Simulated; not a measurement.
**BeF+ (triplet): from Hartree-Fock to the top rungs at distance F1–Be2 = 1.909 Å, cc-pVTZ**

How much of the correlation energy of BeF+ (triplet) does each wave-function method recover here?

Program: an electronic-structure code, Gaussian basis. Level of theory: cc-pVTZ, core rule «outside noble gas», up to 2 orbitals frozen. These are calculated values, not measurements.

The runs, in order: UHF; CCSD(T) on ROHF; CCSD(T) on UHF; BCCD(T) on ROHF; CISD; CCSDT(Q) on ROHF; CCSDT(Q) on UHF; CASSCF and MRCISD+Q, 4 electrons in 4 orbitals; CASSCF and NEVPT2, 4 electrons in 4 orbitals.

21 further runs of the same task are left out: 12 for a known fault of the program, 8 that didn't finish, 1 set aside as unsound or not needed.

## Step 1: What is computed

The geometry derives from a PBE0/def2-TZVP stationary point (not a proven minimum). One bond is set to the value named and the two fragments are kept rigid.

2 atoms, charge 1, spin multiplicity 3.

Atoms are counted from 1 here; the program's logs count them from 0.

No contacts short enough for the rule that draws bonds.

In the tables R marks a restricted open-shell determinant and U an unrestricted one; 'pair' is the active space of 4 electrons in 4 orbitals; energies count from the table's Hartree-Fock row.

## Step 2: UHF

Contents of in.yaml:

```yaml
crystal:
  periodic: [false, false, false]
  atoms:
    - {symbol: F, position_ang: [0.000000, 0.000000, 0.000000]}
    - {symbol: Be, position_ang: [0.000000, 0.000000, 1.908700]}
basis:
  gaussian: {orbitals: cc-pVTZ}
total_charge: 1
magnetization: {spin_polarized: true, initial_magnetization: 2}
hamiltonian: {xc: hf}
output: {orbitals: {seedname: orbitals}}
```

On the command line:

```bash
$ dft run in.yaml --threads 1 --pin off --events-out ev --progress --plain --max-ram 2393MiB
```

What it wrote:

```text
Functional definition: HF
  name "HF"
  cite "Fock, Z. Phys. 61, 126 (1930) doi:10.1007/BF01340294"
  parent pbe
  exchange = exact_x
  correlation = 0
379 factors; their error is unknown
mean field evaluation 1: about -3091.2849 eV, gradient 2.8e1 eV
mean field evaluation 2: about -3093.1904 eV, gradient 1.3e1 eV
mean field evaluation 4: about -3093.6597 eV, gradient 7.8e-1 eV
mean field evaluation 8: about -3093.6988 eV, gradient 1.1e-1 eV
mean field evaluation 16: about -3093.0624 eV, gradient 9.0e0 eV
mean field evaluation 32: about -3093.5311 eV, gradient 4.0e0 eV
mean field evaluation 64: about -3093.6789 eV, gradient 1.9e-1 eV
mean field -3093.69881532 eV, -113.6913344786 hartree, gradient 1.1e-5 eV, S^2 2.004760; 3 other end points of the search recorded, 0 dependent functions left out
reference -3093.69881532 eV, -113.6913344786 hartree; 7, 5 occupied and 53, 55 virtual orbitals, 379 factors
Total energy: -3093.69881532 eV, -113.6913344786 hartree
```

Run time: 3.3 s. Hardware: 1 thread of Intel Xeon at 2.50GHz, shared host.

From the report: ⟨S²⟩ of the determinant 2.005 (pure triplet: 2.00).

## Step 3: CCSD(T) on ROHF

Contents of in.yaml:

```yaml
crystal:
  periodic: [false, false, false]
  atoms:
    - {symbol: F, position_ang: [0.000000, 0.000000, 0.000000]}
    - {symbol: Be, position_ang: [0.000000, 0.000000, 1.908700]}
basis:
  gaussian: {orbitals: cc-pVTZ}
total_charge: 1
magnetization: {spin_polarized: false, initial_magnetization: 2}
correlation: {method: ccsd_t, electrons: outside_noble_gas}
```

Launched as before.

What it wrote, cut to the lines that bear on the results:

```text
Functional definition: HF
  name "HF"
  cite "Fock, Z. Phys. 61, 126 (1930) doi:10.1007/BF01340294"
  parent pbe
[...]
366 factors; integrals over basis functions are off by at most 1.7e-3 eV
[...]
mean field -3093.56235175 eV, -113.6863195351 hartree, gradient 1.6e-6 eV, S^2 2.000000; 9 other end points of the search recorded, 0 dependent functions left out
[...]
determinant -3093.56235175 eV, -113.6863195351 hartree, with singles and doubles -3099.57424001 eV, -113.9072523535 hartree
determinant -3092.63822657 eV, -113.6523585610 hartree, with singles and doubles -3098.62110629 eV, -113.8722253353 hartree
determinant -3090.12521308 eV, -113.5600070186 hartree, with singles and doubles -3096.19165215 eV, -113.7829445425 hartree
2 core orbitals not correlated: weight in the atoms' cores, before any rotation towards them, 1.000 or more for the frozen orbitals, at most 0.000 for the correlated occupied ones
reference -3093.56235175 eV, -113.6863195351 hartree; 5, 3 occupied and 53, 55 virtual orbitals, 366 factors
second order -5.63601118 eV of doubles, -0.09737126 eV of singles
cycle   1  -6.02199766 eV  change   -9.3e-1 eV  update   1.6e-2
[...]
cycle  10  -6.04650797 eV  change   -3.4e-6 eV  update   8.2e-6
perturbative correction -0.12331306 eV, -0.0045316714 hartree
Total energy: -3099.73217279 eV, -113.9130562761 hartree
```

Wall time 13 s (1 thread of Intel Xeon at 2.50GHz, shared host).

From the report: correlation -6.1698 eV; T1 0.014; largest double amplitude 0.03.

## Step 4: CCSD(T) on UHF

Changes to in.yaml since step 3:

```diff
@@ -8,3 +8,3 @@
 total_charge: 1
-magnetization: {spin_polarized: false, initial_magnetization: 2}
+magnetization: {spin_polarized: true, initial_magnetization: 2}
 correlation: {method: ccsd_t, electrons: outside_noble_gas}
```

Launched as before.

What it wrote, cut to the lines that bear on the results:

```text
Functional definition: HF
  name "HF"
  cite "Fock, Z. Phys. 61, 126 (1930) doi:10.1007/BF01340294"
  parent pbe
[...]
366 factors; integrals over basis functions are off by at most 1.7e-3 eV
[...]
mean field -3093.69888936 eV, -113.6913371995 hartree, gradient 2.9e-6 eV, S^2 2.004760; 9 other end points of the search recorded, 0 dependent functions left out
determinant -3093.69888936 eV, -113.6913371995 hartree, with singles and doubles -3099.58025320 eV, -113.9074733343 hartree
determinant -3092.76295198 eV, -113.6569421351 hartree, with singles and doubles -3098.62591363 eV, -113.8724020019 hartree
determinant -3090.25881975 eV, -113.5649169730 hartree, with singles and doubles -3096.19369635 eV, -113.7830196654 hartree
2 core orbitals not correlated: weight in the atoms' cores, before any rotation towards them, 1.000 or more for the frozen orbitals, at most 0.000 for the correlated occupied ones
reference -3093.69888936 eV, -113.6913371995 hartree; 5, 3 occupied and 53, 55 virtual orbitals, 366 factors
second order -5.59023406 eV of doubles, -0.00000000 eV of singles
cycle   1  -5.89096302 eV  change   -8.8e-1 eV  update   1.6e-2
[...]
cycle  10  -5.91372286 eV  change   -3.2e-6 eV  update   7.4e-6
perturbative correction -0.12173309 eV, -0.0044736084 hartree
Total energy: -3099.73434531 eV, -113.9131361146 hartree
```

It took 13 s on 1 thread of Intel Xeon at 2.50GHz, shared host.

From the report: ⟨S²⟩ of the determinant 2.005 (pure triplet: 2.00); correlation -6.0355 eV; T1 0.010; largest double amplitude 0.03.

## Step 5: BCCD(T) on ROHF

Changes to in.yaml since step 4:

```diff
@@ -8,3 +8,3 @@
 total_charge: 1
-magnetization: {spin_polarized: true, initial_magnetization: 2}
-correlation: {method: ccsd_t, electrons: outside_noble_gas}
+magnetization: {spin_polarized: false, initial_magnetization: 2}
+correlation: {method: bccd_t, electrons: outside_noble_gas}
```

The command is unchanged.

What it wrote, cut to the lines that bear on the results:

```text
Functional definition: HF
  name "HF"
  cite "Fock, Z. Phys. 61, 126 (1930) doi:10.1007/BF01340294"
  parent pbe
[...]
366 factors; integrals over basis functions are off by at most 1.7e-3 eV
[...]
mean field -3093.56235175 eV, -113.6863195351 hartree, gradient 1.6e-6 eV, S^2 2.000000; 9 other end points of the search recorded, 0 dependent functions left out
[...]
determinant -3093.56235175 eV, -113.6863195351 hartree, with singles and doubles -3099.57424001 eV, -113.9072523535 hartree
determinant -3092.63822657 eV, -113.6523585610 hartree, with singles and doubles -3098.62110629 eV, -113.8722253353 hartree
determinant -3090.12521308 eV, -113.5600070186 hartree, with singles and doubles -3096.19165215 eV, -113.7829445425 hartree
2 core orbitals not correlated: weight in the atoms' cores, before any rotation towards them, 1.000 or more for the frozen orbitals, at most 0.000 for the correlated occupied ones
reference -3093.56235175 eV, -113.6863195351 hartree; 5, 3 occupied and 53, 55 virtual orbitals, 366 factors
second order -5.63601118 eV of doubles, -0.09737126 eV of singles
cycle   1  -6.01953965 eV  change   -9.3e-1 eV  update   1.7e-2
[...]
cycle  10  -6.04101000 eV  change   -2.6e-6 eV  update   7.7e-6
perturbative correction -0.12881962 eV, -0.0047340339 hartree
Total energy: -3099.73218138 eV, -113.9130565917 hartree
```

Wall time 17 s (1 thread of Intel Xeon at 2.50GHz, shared host).

From the report: correlation -6.1698 eV; largest double amplitude 0.03.

## Step 6: CISD

Changes to in.yaml since step 5:

```diff
@@ -9,2 +9,2 @@
 magnetization: {spin_polarized: false, initial_magnetization: 2}
-correlation: {method: bccd_t, electrons: outside_noble_gas}
+correlation: {active_space: {ras: {orbitals: [3, 2, 53], electrons: 8, max_holes: 2, max_particles: 2}, fixed_orbitals: true}}
```

Launched as before.

What it wrote:

```text
Functional definition: HF
  name "HF"
  cite "Fock, Z. Phys. 61, 126 (1930) doi:10.1007/BF01340294"
  parent pbe
  exchange = exact_x
  correlation = 0
366 factors; integrals over basis functions are off by at most 1.7e-3 eV
mean field evaluation 1: about -3091.2878 eV, gradient 3.6e1 eV
mean field evaluation 2: about -3091.2919 eV, gradient 3.6e1 eV
mean field evaluation 4: about -3093.5260 eV, gradient 1.6e0 eV
mean field evaluation 8: about -3093.5618 eV, gradient 2.1e-1 eV
mean field evaluation 16: about -3093.5623 eV, gradient 1.7e-1 eV
mean field evaluation 32: about -3092.7180 eV, gradient 1.2e0 eV
mean field -3093.56235175 eV, -113.6863195351 hartree, gradient 1.6e-6 eV, S^2 2.000000; 8 other end points of the search recorded, 0 dependent functions left out
reference -3093.56235175 eV, -113.6863195351 hartree; 7, 5 occupied and 53, 55 virtual orbitals, 366 factors
state -3099.46855467 eV, -113.9033684889 hartree
Total energy: -3099.46855467 eV, -113.9033684889 hartree
```

Wall time 13 s (1 thread of Intel Xeon at 2.50GHz, shared host).

From the report: 59,400 determinants.

## Step 7: CCSDT(Q) on ROHF

Changes to in.yaml since step 6:

```diff
@@ -9,2 +9,2 @@
 magnetization: {spin_polarized: false, initial_magnetization: 2}
-correlation: {active_space: {ras: {orbitals: [3, 2, 53], electrons: 8, max_holes: 2, max_particles: 2}, fixed_orbitals: true}}
+correlation: {method: ccsdt_q, electrons: outside_noble_gas}
```

The command is unchanged.

What it wrote, cut to the lines that bear on the results:

```text
Functional definition: HF
  name "HF"
  cite "Fock, Z. Phys. 61, 126 (1930) doi:10.1007/BF01340294"
  parent pbe
[...]
671 factors; integrals over basis functions are off by at most 1.6e-7 eV
[...]
mean field -3093.56235614 eV, -113.6863196964 hartree, gradient 1.6e-6 eV, S^2 2.000000; 9 other end points of the search recorded, 0 dependent functions left out
[...]
determinant -3093.56235614 eV, -113.6863196964 hartree, with singles and doubles -3099.57426058 eV, -113.9072531096 hartree
determinant -3092.63823168 eV, -113.6523587487 hartree, with singles and doubles -3098.62112747 eV, -113.8722261138 hartree
determinant -3090.12522864 eV, -113.5600075905 hartree, with singles and doubles -3096.19168481 eV, -113.7829457427 hartree
2 core orbitals not correlated: weight in the atoms' cores, before any rotation towards them, 1.000 or more for the frozen orbitals, at most 0.000 for the correlated occupied ones
reference -3093.56235614 eV, -113.6863196964 hartree; 5, 3 occupied and 53, 55 virtual orbitals, 671 factors
second order -5.63602960 eV of doubles, -0.09737129 eV of singles
cycle   1  -5.93974478 eV  change   -2.1e-1 eV  update   4.1e-2
[...]
cycle  18  -6.17721630 eV  change   -4.5e-8 eV  update   5.7e-7
perturbative correction -0.00198965 eV, -0.0000731181 hartree
Total energy: -3099.74156209 eV, -113.9134013265 hartree
```

It took 2.4 min on 1 thread of Intel Xeon at 2.50GHz, shared host; peak memory 0.63 GiB.

From the report: correlation -6.1792 eV; T1 0.014; largest double amplitude 0.03.

## Step 8: CCSDT(Q) on UHF

Changes to in.yaml since step 7:

```diff
@@ -8,3 +8,3 @@
 total_charge: 1
-magnetization: {spin_polarized: false, initial_magnetization: 2}
+magnetization: {spin_polarized: true, initial_magnetization: 2}
 correlation: {method: ccsdt_q, electrons: outside_noble_gas}
```

Launched as before.

What it wrote, cut to the lines that bear on the results:

```text
Functional definition: HF
  name "HF"
  cite "Fock, Z. Phys. 61, 126 (1930) doi:10.1007/BF01340294"
  parent pbe
[...]
671 factors; integrals over basis functions are off by at most 1.6e-7 eV
[...]
mean field -3093.69889386 eV, -113.6913373648 hartree, gradient 2.9e-6 eV, S^2 2.004760; 10 other end points of the search recorded, 0 dependent functions left out
determinant -3093.69889386 eV, -113.6913373648 hartree, with singles and doubles -3099.58027357 eV, -113.9074740827 hartree
determinant -3092.76295720 eV, -113.6569423270 hartree, with singles and doubles -3098.62593478 eV, -113.8724027791 hartree
determinant -3090.25883488 eV, -113.5649175292 hartree, with singles and doubles -3096.19372913 eV, -113.7830208701 hartree
2 core orbitals not correlated: weight in the atoms' cores, before any rotation towards them, 1.000 or more for the frozen orbitals, at most 0.000 for the correlated occupied ones
reference -3093.69889386 eV, -113.6913373648 hartree; 5, 3 occupied and 53, 55 virtual orbitals, 671 factors
second order -5.59025206 eV of doubles, -0.00000000 eV of singles
cycle   1  -5.80385842 eV  change   -2.1e-1 eV  update   4.1e-2
[...]
cycle  18  -6.04312830 eV  change    5.3e-8 eV  update   6.5e-7
perturbative correction -0.00241287 eV, -0.0000886715 hartree
Total energy: -3099.74443503 eV, -113.9135069050 hartree
```

Wall time 2.1 min (1 thread of Intel Xeon at 2.50GHz, shared host); peak memory 0.55 GiB.

From the report: ⟨S²⟩ of the determinant 2.005 (pure triplet: 2.00); correlation -6.0455 eV; T1 0.010; largest double amplitude 0.03.

## Step 9: CASSCF and MRCISD+Q, 4 electrons in 4 orbitals

Contents of in.yaml:

```yaml
crystal:
  periodic: [false, false, false]
  atoms:
    - {symbol: F, position_ang: [0.000000, 0.000000, 0.000000]}
    - {symbol: Be, position_ang: [0.000000, 0.000000, 1.908700]}
basis:
  gaussian: {orbitals: cc-pVTZ}
total_charge: 1
magnetization: {spin_polarized: false, initial_magnetization: 2}
correlation: {method: fic_mrcisd_q, electrons: outside_noble_gas, active_space: {window: {electrons: 4, orbitals: 4}}}
```

Same command.

What it wrote, cut to the lines that bear on the results:

```text
Functional definition: HF
  name "HF"
  cite "Fock, Z. Phys. 61, 126 (1930) doi:10.1007/BF01340294"
  parent pbe
[...]
366 factors; integrals over basis functions are off by at most 1.7e-3 eV
[...]
mean field -3093.56235175 eV, -113.6863195351 hartree, gradient 1.6e-6 eV, S^2 2.000000; 8 other end points of the search recorded, 0 dependent functions left out
reference -3093.56235175 eV, -113.6863195351 hartree; 7, 5 occupied and 53, 55 virtual orbitals, 366 factors
state -3093.99769458 eV, -113.7023180888 hartree
contracted CI cycle   1: correlation 0.00000000 eV, 0.0000000000 hartree, residual 3.54e1 eV
contracted CI cycle   2: correlation -5.32728680 eV, -0.1957741790 hartree, residual 5.67e0 eV
contracted CI cycle   3: correlation -5.49132364 eV, -0.2018024215 hartree, residual 1.28e0 eV
contracted CI cycle   4: correlation -5.50330423 eV, -0.2022427001 hartree, residual 3.97e-1 eV
contracted CI cycle   5: correlation -5.50452325 eV, -0.2022874985 hartree, residual 1.33e-1 eV
contracted CI cycle   6: correlation -5.50467285 eV, -0.2022929961 hartree, residual 5.23e-2 eV
contracted CI cycle   7: correlation -5.50469397 eV, -0.2022937723 hartree, residual 1.73e-2 eV
contracted CI cycle   8: correlation -5.50469662 eV, -0.2022938696 hartree, residual 6.23e-3 eV
contracted CI cycle   9: correlation -5.50469697 eV, -0.2022938824 hartree, residual 2.32e-3 eV
contracted CI cycle  10: correlation -5.50469703 eV, -0.2022938846 hartree, residual 1.09e-3 eV
state -3093.99769458 eV, -113.7023180888 hartree; corrected -3099.69843928 eV, -113.9118165925 hartree
Total energy: -3099.69843928 eV, -113.9118165925 hartree
```

Run time: 9.5 s. Hardware: 1 thread of Intel Xeon at 2.50GHz, shared host.

From the report: 18 determinants; active occupations 1.99, 1.00, 1.00, 0.01.

## Step 10: CASSCF and NEVPT2, 4 electrons in 4 orbitals

Changes to in.yaml since step 9:

```diff
@@ -9,2 +9,2 @@
 magnetization: {spin_polarized: false, initial_magnetization: 2}
-correlation: {method: fic_mrcisd_q, electrons: outside_noble_gas, active_space: {window: {electrons: 4, orbitals: 4}}}
+correlation: {method: sc_nevpt2, electrons: outside_noble_gas, active_space: {window: {electrons: 4, orbitals: 4}}}
```

Same command.

What it wrote:

```text
Functional definition: HF
  name "HF"
  cite "Fock, Z. Phys. 61, 126 (1930) doi:10.1007/BF01340294"
  parent pbe
  exchange = exact_x
  correlation = 0
366 factors; integrals over basis functions are off by at most 1.7e-3 eV
mean field evaluation 1: about -3091.2878 eV, gradient 3.6e1 eV
mean field evaluation 2: about -3091.2919 eV, gradient 3.6e1 eV
mean field evaluation 4: about -3093.5260 eV, gradient 1.6e0 eV
mean field evaluation 8: about -3093.5618 eV, gradient 2.1e-1 eV
mean field evaluation 16: about -3093.5623 eV, gradient 1.7e-1 eV
mean field evaluation 32: about -3092.7180 eV, gradient 1.2e0 eV
mean field -3093.56235175 eV, -113.6863195351 hartree, gradient 1.6e-6 eV, S^2 2.000000; 8 other end points of the search recorded, 0 dependent functions left out
reference -3093.56235175 eV, -113.6863195351 hartree; 7, 5 occupied and 53, 55 virtual orbitals, 366 factors
state -3093.99769458 eV, -113.7023180888 hartree
state -3093.99769458 eV, -113.7023180888 hartree; corrected -3099.33073125 eV, -113.8983035717 hartree
Total energy: -3099.33073125 eV, -113.8983035717 hartree
```

Run time: 9 s. Hardware: 1 thread of Intel Xeon at 2.50GHz, shared host.

From the report: 18 determinants; active occupations 1.99, 1.00, 1.00, 0.01.

## Step 11: Misses and costs

The yardstick is UCCSDT(Q), where the cluster series has nearly closed. Rows without a time come out of other runs: HF, MP2 and CCSD of CCSD(T), CCSDT of CCSDT(Q), CASSCF and MRCISD of the multireference runs.

Differences are taken before rounding.

```csv
method,energy from the lowest RHF (meV),from UCCSDT(Q) (meV),time
RHF,0.0,+6182.1,
UHF,-136.5,+6045.5,
RMP2,-5733.4,+448.7,
UMP2,-5726.8,+455.3,
CISD,-5906.2,+275.9,13 s
RCCSD,-6046.5,+135.6,
UCCSD,-6050.3,+131.8,
RCCSD(T),-6169.8,+12.3,13 s
UCCSD(T),-6172.0,+10.1,13 s
BCCD(T),-6169.8,+12.3,17 s
RCCSDT,-6177.2,+4.9,
UCCSDT,-6179.7,+2.4,
RCCSDT(Q),-6179.2,+2.9,2.4 min
UCCSDT(Q),-6182.1,0,2.1 min
CASSCF pair,-435.3,+5746.7,
NEVPT2 pair,-5768.4,+413.7,9 s
MRCISD pair,-5940.0,+242.0,
MRCISD+Q pair,-6136.1,+46.0,9.5 s
```

Among the levels timed on like hardware and quicker than the yardstick, those that no quicker one beats, quickest first: NEVPT2 pair (9 s, +413.7 meV); MRCISD+Q pair (9.5 s, +46.0 meV); UCCSD(T) (13 s, +10.1 meV).

## Step 12: Summary of results

```
                         quantity                                                   value
   UCCSDT(Q) below the RHF energy                                              -6.1821 eV
              RMP2 from UCCSDT(Q)                                              +448.7 meV
              UMP2 from UCCSDT(Q)                                              +455.3 meV
             RCCSD from UCCSDT(Q)                                              +135.6 meV
          RCCSD(T) from UCCSDT(Q)                                               +12.3 meV
          UCCSD(T) from UCCSDT(Q)                                               +10.1 meV
         RCCSDT(Q) from UCCSDT(Q)                                                +2.9 meV
       NEVPT2 pair from UCCSDT(Q)                                              +413.7 meV
     MRCISD+Q pair from UCCSDT(Q)                                               +46.0 meV
levels within 1 kcal/mol (43 meV)  RCCSD(T), UCCSD(T), BCCD(T), RCCSDT, UCCSDT, RCCSDT(Q)
                    T1 diagnostic                                                   0.014
```

In words: RCCSD(T) misses by +12.3 meV, 0.2 % of the correlation energy. Of the multireference levels listed MRCISD+Q pair comes nearest in total energy (+46.0 meV), which doesn't show that its space is the better one. These misses are within one basis, not against nature; the frozen cores of restricted and unrestricted runs differ, which can shift their rows.

For cost: UCCSD(T) gets within 10.1 meV in 13 s, where UCCSDT(Q) took 2.1 min; the quickest level in the cost chart, NEVPT2 pair, takes 9 s and misses by 413.7 meV.
